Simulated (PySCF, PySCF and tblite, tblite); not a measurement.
# C₄H₆O₂: conformers and averaged spectra, part 2 of 2

PySCF and tblite. Atoms count from 0.

## 6. Couplings, conformer 2: B3LYP/6-31G*+pcJ-1

Job settings and geometry (Å):

```
{"job": {"xc": "B3LYP", "basis": {"default": "6-31G*", "H": "pcJ-1"}, "nuclei": ["H", "F", "P", "Si", "B"], "kind": "j"}, "charge": 0, "multiplicity": 1}
C      2.265028     0.010715    -0.182161
C      1.391363     0.286746     0.767930
O      0.016638     0.225415     0.726889
C     -0.694684    -0.146337    -0.353160
C     -2.164802    -0.091860    -0.024383
O     -0.238734    -0.470986    -1.414344
H      3.315092     0.113482     0.023140
H      1.977100    -0.315428    -1.163959
H      1.684346     0.615324     1.756965
H     -2.373910    -0.754891     0.811560
H     -2.743197    -0.392739    -0.891985
H     -2.433040     0.919873     0.270065
```

Output:

```text
coarse grid: 10240 points
cycle   1  E = -306.3418034955  dE =  9.624e-01  |g| = 9.416e-01  |ddm| = 3.151e+00
cycle   2  E = -305.8798451618  dE =  4.620e-01  |g| = 1.792e+00  |ddm| = 2.018e+00
cycle   3  E = -306.4961278281  dE = -6.163e-01  |g| = 3.430e-01  |ddm| = 1.551e+00
cycle   4  E = -306.5189856030  dE = -2.286e-02  |g| = 9.019e-02  |ddm| = 3.085e-01
cycle   5  E = -306.5202030853  dE = -1.217e-03  |g| = 3.436e-02  |ddm| = 7.395e-02
cycle   6  E = -306.5204542987  dE = -2.512e-04  |g| = 8.592e-03  |ddm| = 2.862e-02
cycle   7  E = -306.5204717673  dE = -1.747e-05  |g| = 2.992e-03  |ddm| = 9.190e-03
cycle   8  E = -306.5204738186  dE = -2.051e-06  |g| = 6.309e-04  |ddm| = 2.498e-03
final grid: 99480 points
cycle   9  E = -306.4702296076  dE = -2.548e-05  |g| = 6.026e-03  |ddm| = 1.756e-02
cycle  10  E = -306.4702230760  dE =  6.532e-06  |g| = 8.273e-03  |ddm| = 1.061e-02
cycle  11  E = -306.4702379047  dE = -1.483e-05  |g| = 2.081e-03  |ddm| = 6.746e-03
cycle  12  E = -306.4702387180  dE = -8.132e-07  |g| = 3.198e-04  |ddm| = 1.567e-03
cycle  13  E = -306.4702387344  dE = -1.643e-08  |g| = 1.342e-04  |ddm| = 3.323e-04
cycle  14  E = -306.4702387376  dE = -3.271e-09  |g| = 3.735e-05  |ddm| = 1.140e-04
cycle  15  E = -306.4702387380  dE = -3.221e-10  |g| = 8.240e-06  |ddm| = 3.257e-05
converged SCF energy = -306.4702387380

Indirect spin-spin couplings (Hz)
  i      j    bonds     total        FC       PSO       DSO        SD
  6 H    7 H    2     -4.024    -3.366     2.808    -3.466         -
  6 H    8 H    3      9.061     9.484     0.223    -0.646         -
  6 H    9 H    6     -0.584    -0.213     0.695    -1.066         -
  6 H   10 H    6     -0.276     0.111     0.756    -1.144         -
  6 H   11 H    6     -0.585    -0.214     0.695    -1.066         -
  7 H    8 H    3     15.095    16.597     1.753    -3.255         -
  7 H    9 H    6     -0.551    -0.203     0.629    -0.977         -
  7 H   10 H    6     -0.248     0.027     0.542    -0.817         -
  7 H   11 H    6     -0.551    -0.203     0.629    -0.977         -
  8 H    9 H    5     -0.219     0.013     0.575    -0.808         -
  8 H   10 H    5     -0.445     0.020     1.027    -1.492         -
  8 H   11 H    5     -0.219     0.014     0.576    -0.809         -
  9 H   10 H    2    -13.515   -12.974     2.207    -2.749         -
  9 H   11 H    2    -19.097   -18.727     2.165    -2.535         -
 10 H   11 H    2    -13.539   -12.998     2.207    -2.748         -
```

It took 16 s on 1 thread of Arm Neoverse N1, shared host; peak memory 0.78 GiB.

In short: HOMO -6.90 eV, LUMO -0.24 eV; dipole 1.86 D.

## 7. Excited states, conformer 1: wB97X-D/def2-SVPD in chloroform

Job settings and geometry (Å):

```
{"job": {"xc": "wB97X-D", "basis": "def2-SVPD", "nstates": 6, "ntriplets": 0, "solvent": "chloroform", "kind": "uv"}, "charge": 0, "multiplicity": 1}
C     -2.459937     0.525914    -0.200881
C     -1.427380    -0.210122     0.163009
O     -0.140312     0.255399     0.027351
C      0.879118    -0.538371     0.415742
C      2.192951     0.154498     0.183930
O      0.735874    -1.636845     0.877151
H     -3.461000     0.155146    -0.091636
H     -2.328989     1.510116    -0.613969
H     -1.504936    -1.204963     0.583308
H      2.214718     1.085491     0.745367
H      2.294448     0.393494    -0.872064
H      3.006644    -0.490443     0.499914
```

Output:

```text
coarse grid: 10240 points
cycle   1  E = -305.9526530109  dE =  1.050e+00  |g| = 8.845e-01  |ddm| = 5.090e+00
cycle   2  E = -305.8641508859  dE =  8.850e-02  |g| = 1.177e+00  |ddm| = 2.666e+00
cycle   3  E = -306.1073613437  dE = -2.432e-01  |g| = 1.179e-01  |ddm| = 1.594e+00
cycle   4  E = -306.1095525651  dE = -2.191e-03  |g| = 5.515e-02  |ddm| = 1.568e-01
cycle   5  E = -306.1101055384  dE = -5.530e-04  |g| = 1.074e-02  |ddm| = 7.507e-02
cycle   6  E = -306.1101320612  dE = -2.652e-05  |g| = 4.052e-03  |ddm| = 2.930e-02
cycle   7  E = -306.1101364703  dE = -4.409e-06  |g| = 1.008e-03  |ddm| = 8.756e-03
final grid: 99480 points
cycle   8  E = -306.1662994007  dE = -7.477e-05  |g| = 3.940e-03  |ddm| = 1.606e-01
cycle   9  E = -306.1663014355  dE = -2.035e-06  |g| = 3.078e-03  |ddm| = 2.114e-02
cycle  10  E = -306.1663034229  dE = -1.987e-06  |g| = 6.651e-04  |ddm| = 4.661e-03
cycle  11  E = -306.1663035083  dE = -8.545e-08  |g| = 3.679e-04  |ddm| = 2.136e-03
cycle  12  E = -306.1663035377  dE = -2.935e-08  |g| = 9.568e-05  |ddm| = 5.878e-04
cycle  13  E = -306.1663035398  dE = -2.117e-09  |g| = 2.795e-05  |ddm| = 1.692e-04
cycle  14  E = -306.1663035402  dE = -3.583e-10  |g| = 8.546e-06  |ddm| = 8.202e-05
converged SCF energy = -306.1663035402

Static polarisability (au): isotropic 69.853, principal 49.100 65.891 94.568

Singlet excitations
state   eV       nm        f      main configurations
  1   5.9760    207.5   0.00132   H-1->L 0.81, H-1->L+2 0.17
  2   6.5172    190.2   0.54617   H->L 0.97
  3   7.4980    165.4   0.08561   H->L+1 0.71, H->L+3 0.23
  4   7.8170    158.6   0.08381   H->L+2 0.96
  5   8.3140    149.1   0.00010   H-3->L 0.87
  6   8.4594    146.6   0.05730   H-1->L+1 0.85
```

Wall time 30 s (1 thread of Arm Neoverse N1, shared host); peak memory 0.83 GiB.

In short: HOMO -9.36 eV, LUMO 1.32 eV; dipole 2.36 D; S1 5.98 eV.

## 8. Excited states, conformer 2: wB97X-D/def2-SVPD in chloroform

Job settings and geometry (Å):

```
{"job": {"xc": "wB97X-D", "basis": "def2-SVPD", "nstates": 6, "ntriplets": 0, "solvent": "chloroform", "kind": "uv"}, "charge": 0, "multiplicity": 1}
C      2.265028     0.010715    -0.182161
C      1.391363     0.286746     0.767930
O      0.016638     0.225415     0.726889
C     -0.694684    -0.146337    -0.353160
C     -2.164802    -0.091860    -0.024383
O     -0.238734    -0.470986    -1.414344
H      3.315092     0.113482     0.023140
H      1.977100    -0.315428    -1.163959
H      1.684346     0.615324     1.756965
H     -2.373910    -0.754891     0.811560
H     -2.743197    -0.392739    -0.891985
H     -2.433040     0.919873     0.270065
```

Output:

```text
coarse grid: 10240 points
cycle   1  E = -305.9477616600  dE =  1.051e+00  |g| = 8.773e-01  |ddm| = 5.057e+00
cycle   2  E = -305.8615559323  dE =  8.621e-02  |g| = 1.168e+00  |ddm| = 2.474e+00
cycle   3  E = -306.1010638987  dE = -2.395e-01  |g| = 1.201e-01  |ddm| = 1.485e+00
cycle   4  E = -306.1033569405  dE = -2.293e-03  |g| = 5.391e-02  |ddm| = 1.626e-01
cycle   5  E = -306.1038889159  dE = -5.320e-04  |g| = 1.177e-02  |ddm| = 7.045e-02
cycle   6  E = -306.1039202858  dE = -3.137e-05  |g| = 4.402e-03  |ddm| = 2.615e-02
cycle   7  E = -306.1039255296  dE = -5.244e-06  |g| = 9.938e-04  |ddm| = 8.958e-03
final grid: 99480 points
cycle   8  E = -306.1607054374  dE = -8.404e-05  |g| = 4.049e-03  |ddm| = 1.227e-01
cycle   9  E = -306.1607078304  dE = -2.393e-06  |g| = 3.142e-03  |ddm| = 1.710e-02
cycle  10  E = -306.1607097833  dE = -1.953e-06  |g| = 5.577e-04  |ddm| = 4.617e-03
cycle  11  E = -306.1607098586  dE = -7.531e-08  |g| = 2.854e-04  |ddm| = 1.993e-03
cycle  12  E = -306.1607098779  dE = -1.930e-08  |g| = 5.756e-05  |ddm| = 5.021e-04
cycle  13  E = -306.1607098788  dE = -9.434e-10  |g| = 3.132e-05  |ddm| = 1.745e-04
converged SCF energy = -306.1607098788

Static polarisability (au): isotropic 67.437, principal 49.191 68.762 84.357

Singlet excitations
state   eV       nm        f      main configurations
  1   5.7496    215.6   0.00166   H-1->L 0.88, H-1->L+2 0.09
  2   6.4527    192.1   0.26015   H->L 0.97
  3   7.4863    165.6   0.07937   H->L+1 0.76, H->L+3 0.19
  4   7.9788    155.4   0.17612   H->L+2 0.94
  5   8.0591    153.8   0.00029   H-1->L+2 0.77, H-1->L 0.09, H-4->L 0.08
  6   8.2782    149.8   0.04520   H-1->L+1 0.85
```

It took 29 s on 1 thread of Arm Neoverse N1, shared host; peak memory 0.83 GiB.

In short: HOMO -9.42 eV, LUMO 1.39 eV; dipole 2.47 D; S1 5.75 eV.

## 9. Boltzmann average: properties at CAM-B3LYP/pcSseg-1 in chloroform

Job settings and geometry (Å):

```
{"job": {"study": "conf", "smiles": "C=COC(C)=O", "search": {"seed": 3562, "n_embed": 90, "ff_keep": 18, "window": 3.0, "nmax": 8, "temps": [200, 250, 298.15, 350, 400], "t_ref": 298.15, "order": 0.0005}, "level": {"nmr": {"xc": "CAM-B3LYP", "basis": "pcSseg-1", "solvent": "chloroform"}, "j": {"xc": "B3LYP", "basis": {"default": "6-31G*", "H": "pcJ-1"}, "nuclei": ["H", "F", "P", "Si", "B"]}, "uv": {"xc": "wB97X-D", "basis": "def2-SVPD", "nstates": 6, "ntriplets": 0, "solvent": "chloroform"}}, "kind": "conf"}, "charge": 0, "multiplicity": 1}
C     -2.459937     0.525914    -0.200881
C     -1.427380    -0.210122     0.163009
O     -0.140312     0.255399     0.027351
C      0.879118    -0.538371     0.415742
C      2.192951     0.154498     0.183930
O      0.735874    -1.636845     0.877151
H     -3.461000     0.155146    -0.091636
H     -2.328989     1.510116    -0.613969
H     -1.504936    -1.204963     0.583308
H      2.214718     1.085491     0.745367
H      2.294448     0.393494    -0.872064
H      3.006644    -0.490443     0.499914
```

Output:

```text
conformer  sym    E(xTB)   E(DFT)   G(298.15 K)  weight  dipole/D
    1     Cs      0.000    0.000    0.000   0.9944    2.144
    2     Cs      1.266    2.960    3.069   0.0056    2.373

mean shielding (ppm) by class
class atoms           200 K      250 K   298.15 K      350 K      400 K
  0 C  0             81.114     81.103     81.082     81.044     80.996
  1 C  1             32.898     32.892      32.88     32.859     32.832
  2 O  2             83.223     83.245     83.289     83.365     83.463
  3 C  3              5.349      5.345      5.335      5.319      5.298
  4 C  4            161.016    161.012    161.005    160.993    160.978
  5 O  5            -95.542    -95.586    -95.676     -95.83     -96.03
  6 H  6             26.779     26.779     26.778     26.777     26.776
  7 H  7             26.569     26.567     26.562     26.554     26.544
  8 H  8             23.886     23.889     23.893       23.9      23.91
  9 H  9,10,11        29.47      29.47      29.47      29.47      29.47
```

The search (ETKDG and KDG, MMFF94s, GFN2-xTB) embedded 90 structures, kept 2 distinct ones after the force field and 2 after xTB; 2 were carried on (window 3.0 kcal/mol at the search's own energies). Energies: CAM-B3LYP/pcSseg-1 in chloroform with D3(BJ).

Conformer by conformer (298 K):

```
no.  group  mirror pair  ΔE xTB  ΔE DFT    ΔG  weight (%)  μ (D)  C0–C1–O2–C3 (°)  C1–O2–C3–O5 (°)     A, B, C (GHz)
  1     Cs           no    0.00    0.00  0.00        99.4   2.14              180                0  9.48, 2.25, 1.84
  2     Cs           no    1.27    2.96  3.07         0.6   2.37                0                0  8.60, 2.66, 2.06
```

Energies in kcal/mol. ΔG holds xTB vibrations and rotation, symmetry numbers and mirror pairs.

Weights (%) by temperature:

```
no.  200 K  250 K  298 K  350 K  400 K
  1  100.0   99.8   99.4   98.9   98.1
  2    0.1    0.2    0.6    1.1    1.9
```

Other ways of weighting, at the same temperature:

| scheme | 1 | 2 | mean μ (D) |
| --- | --- | --- | --- |
| DFT free energy | 99 | 1 | 2.15 |
| DFT energy, symmetry counted | 99 | 1 | 2.15 |
| DFT energy alone | 99 | 1 | 2.15 |
| xTB energy, symmetry counted | 89 | 11 | 2.17 |
| xTB free energy | 91 | 9 | 2.16 |
| lowest conformer only | 100 | 0 | 2.14 |
| equal weights | 50 | 50 | 2.26 |

Shifts against references run at the same level (¹³C TMS 185.7, ¹H TMS 31.76 ppm of shielding), by class of atoms, at 298 K:

| atoms | environment | no. 1 | no. 2 | average | measured |
| --- | --- | --- | --- | --- | --- |
| C3 | ester carbonyl carbon | 180.4 | 183.2 | 180.4 | – |
| C1 | alkene carbon bearing oxygen | 152.8 | 156.4 | 152.9 | – |
| C0 | β carbon of an enol-ether or enamine type C=C | 104.6 | 111.0 | 104.7 | – |
| C4 | methyl carbon α to a carbonyl | 24.7 | 26.8 | 24.7 | – |
| H8 | hydrogen on an alkene carbon bearing oxygen | 7.88 | 6.61 | 7.87 | 7.28 |
| H7 | hydrogen on a β carbon of an enol-ether or enamine type C=C | 5.19 | 6.54 | 5.20 | 4.88 |
| H6 | hydrogen on a β carbon of an enol-ether or enamine type C=C | 4.98 | 5.11 | 4.98 | 4.56 |
| H9, H10, H11 | hydrogen on a methyl carbon α to a carbonyl | 2.29 | 2.28 | 2.29 | – |
| O5 | ester carbonyl oxygen | -95.5 (σ) | -121.9 (σ) | -95.7 (σ) | – |
| O2 | ester alkoxy oxygen | 83.2 (σ) | 96.2 (σ) | 83.3 (σ) | – |

Measured: solution, not stated per compound (mostly CDCl3 or CCl4); Pretsch, Buehlmann, Badertscher, Structure Determination of Organic Compounds, 4th ed. (2009).

Couplings (Hz, B3LYP/6-31G*+pcJ-1; one pair named for each class), from conformers that hold 100 % of the weight:

| pair | bonds | no. 1 | no. 2 | average |
| --- | --- | --- | --- | --- |
| H9–H10 | 2 | -15.5 | -15.4 | -15.5 |
| H6–H7 | 2 | -3.0 | -4.0 | -3.0 |
| H7–H8 | 3 | 13.9 | 15.1 | 13.9 |
| H6–H8 | 3 | 7.8 | 9.1 | 7.8 |

Effective distances for nuclear Overhauser effects, ⟨r⁻⁶⟩^(−1/6) over all pairs of two classes (Å): H6···H7 1.84; H6···H8 2.48; H7···H8 3.08.

Lowest and brightest singlet by conformer (wB97X-D/def2-SVPD in chloroform): no. 1 5.98 and 6.52 eV; no. 2 5.75 and 6.45 eV.

## 10. Results

The summary covers parts 1 to 2.

```
                                              quantity                                                value
                                            conformers  2; the first in weight is no. 1 (Cs), 99 % at 298 K
                               root-mean-square dipole                                               2.15 D
averaged ¹³C shifts (CAM-B3LYP/pcSseg-1 in chloroform)                        180.4, 152.9, 104.7, 24.7 ppm
 averaged ¹H shifts (CAM-B3LYP/pcSseg-1 in chloroform)                           7.87, 5.20, 4.98, 2.29 ppm
```

What this shows: Conformer 1 leads with 99 % at 298 K, and its share goes from 100 % at 200 K to 98 % at 400 K. Against 3 measured ¹H shifts the average misses by 0.44 ppm, the leading conformer alone by 0.44 ppm. Vibration is missing from the shifts, so part of that gap is not the functional's.
